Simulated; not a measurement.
# H3S+ (triplet): inputs that go wrong at distance S1–H2 = 2.567 Å

2 inputs are run for H3S+ (triplet) as typed; the log has to tell whether the result can be used and what must change.

The runs use an electronic-structure code, Gaussian basis; the settings change from run to run.

## (1) What is computed

The geometry derives from a PBE0/def2-TZVP stationary point (not a proven minimum). One bond is set to the value named and the two fragments are kept rigid.

4 atoms, charge 1, spin multiplicity 3.

Atoms are counted from 1 here; the program's logs count them from 0.

Bond lengths: S1–H3 1.520 Å, S1–H4 1.520 Å. Angles: H3–S1–H4 179.9°.

## (2) Try 1

File in.yaml:

```yaml
crystal:
  periodic: [false, false, false]
  atoms:
    - {symbol: S, position_ang: [0.000000, -0.073848, 0.000000]}
    - {symbol: H, position_ang: [0.000000, 2.493152, 0.000000]}
    - {symbol: H, position_ang: [0.000000, -0.071937, 1.520127]}
    - {symbol: H, position_ang: [0.000000, -0.071937, -1.520127]}
basis:
  gaussian: {orbitals: 6-31G}
total_charge: 1
magnetization: {spin_polarized: false, initial_magnetization: 2}
correlation: {active_space: {ras: {orbitals: [3, 2, 9], electrons: 9, max_holes: 2, max_particles: 2}, fixed_orbitals: true}}
scf: {lower_state_search: full}
```

Launch:

```sh
> dft run in.yaml --threads 1 --pin off --events-out ev --progress --plain --max-ram 2393MiB
```

The program printed:

```text
Functional definition: HF
  name "HF"
  cite "Fock, Z. Phys. 61, 126 (1930) doi:10.1007/BF01340294"
  parent pbe
  exchange = exact_x
  correlation = 0
236 factors; integrals over basis functions are off by at most 3.1e-4 eV
mean field evaluation 1: about -10847.0991 eV, gradient 1.0e1 eV
mean field evaluation 2: about -10847.1026 eV, gradient 1.0e1 eV
mean field evaluation 4: about -10848.1863 eV, gradient 1.7e0 eV
mean field evaluation 8: about -10848.2273 eV, gradient 2.5e-1 eV
mean field evaluation 16: about -10848.1608 eV, gradient 4.3e-2 eV
mean field evaluation 32: about -10848.2067 eV, gradient 2.3e-1 eV
mean field evaluation 64: about -10848.1859 eV, gradient 1.6e0 eV
mean field evaluation 96: about -10842.9509 eV, gradient 3.2e1 eV
mean field evaluation 128: about -10848.1998 eV, gradient 7.4e-1 eV
mean field -10848.23053023 eV, -398.6651187912 hartree, gradient 2.3e-6 eV, S^2 2.000000; 12 other end points of the search recorded, 0 dependent functions left out
reference -10848.23053023 eV, -398.6651187912 hartree; 10, 8 occupied and 9, 11 virtual orbitals, 236 factors
Error: 9 electrons in 14 orbitals form no window around the highest filled level of the reference
```

Wall time 0.15 s (1 thread of Intel Xeon 6975P-C, shared host).

Diagnosis: The run stopped with an error. The electron count of the restricted space is wrong. Fix: count the correlated electrons again.

## (3) Try 2

File in.yaml:

```yaml
crystal:
  periodic: [false, false, false]
  atoms:
    - {symbol: S, position_ang: [0.000000, -0.073848, 0.000000]}
    - {symbol: H, position_ang: [0.000000, 2.493152, 0.000000]}
    - {symbol: H, position_ang: [0.000000, -0.071937, 1.520127]}
    - {symbol: H, position_ang: [0.000000, -0.071937, -1.520127]}
basis:
  gaussian: {orbitals: 6-31G, fitting: {mean_field: def2-universal-jkfit}}
total_charge: 1
magnetization: {spin_polarized: false, initial_magnetization: 8}
correlation: {method: ccsdt, electrons: outside_noble_gas, diis_vectors: 1}
scf: {lower_state_search: light}
output: {forces: true}
```

The command is unchanged.

The program printed, shortened:

```text
Functional definition: HF
  name "HF"
  cite "Fock, Z. Phys. 61, 126 (1930) doi:10.1007/BF01340294"
  parent pbe
[...]
182 factors; integrals over basis functions are off by at most 1.7e-1 eV
[...]
mean field -10813.55563273 eV, -397.3908398115 hartree, gradient 5.2e-7 eV, S^2 20.000000; 7 other end points of the search recorded, 0 dependent functions left out
[...]
determinant -10813.55563273 eV, -397.3908398115 hartree, with singles and doubles -10813.59187436 eV, -397.3921716670 hartree
determinant -10812.58867445 eV, -397.3553047501 hartree, with singles and doubles -10812.60969577 eV, -397.3560772693 hartree
determinant -10811.14090307 eV, -397.3021001331 hartree, with singles and doubles -10811.16646510 eV, -397.3030395206 hartree
5 core orbitals not correlated: weight in the atoms' cores, before any rotation towards them, 1.000 or more for the frozen orbitals, at most 0.000 for the correlated occupied ones
reference -10813.55563273 eV, -397.3908398115 hartree; 8, 0 occupied and 6, 14 virtual orbitals, 182 factors
second order -0.02889122 eV of doubles, -0.00000000 eV of singles
cycle   1  -0.03562061 eV  change   -6.7e-3 eV  update   5.8e-3
[...]
cycle  12  -0.03824248 eV  change   -3.5e-8 eV  update   1.6e-7
[...]
Total energy: -10813.59387521 eV, -397.3922451969 hartree
Atom 0 at     0.000000    -0.073848     0.000000 Å, force     0.000000    -1.270595     0.000000 eV/Å
Atom 1 at     0.000000     2.493152     0.000000 Å, force    -0.000000     1.186988    -0.000000 eV/Å
Atom 2 at     0.000000    -0.071937     1.520127 Å, force    -0.000000     0.041803    12.955456 eV/Å
Atom 3 at     0.000000    -0.071937    -1.520127 Å, force    -0.000000     0.041803   -12.955456 eV/Å
Dipole moment:    -0.000000     0.565016     0.000000 e Å
```

Run time: 0.72 s. Hardware: 1 thread of Intel Xeon 6975P-C, shared host.

What is wrong: The run converged, which proves nothing about the input. Far too many unpaired electrons are asked for. Its energy belongs to the state of multiplicity 9, not to the triplet that was meant. To mend it, set initial_magnetization to that of the wanted state.

## (4) How the runs ended

```csv
try,level,ended,cause,time
1,CISD/6-31G,stopped by an error,the electron count of the restricted space is wrong,0.15 s
2,CCSDT on ROHF/6-31G,converged,far too many unpaired electrons are asked for,0.72 s
```

1 stopped by an error, 1 converged. The input that converges on a wrong geometry or spin is the dangerous one: no error points at it, so geometry and ⟨S²⟩ have to be checked.
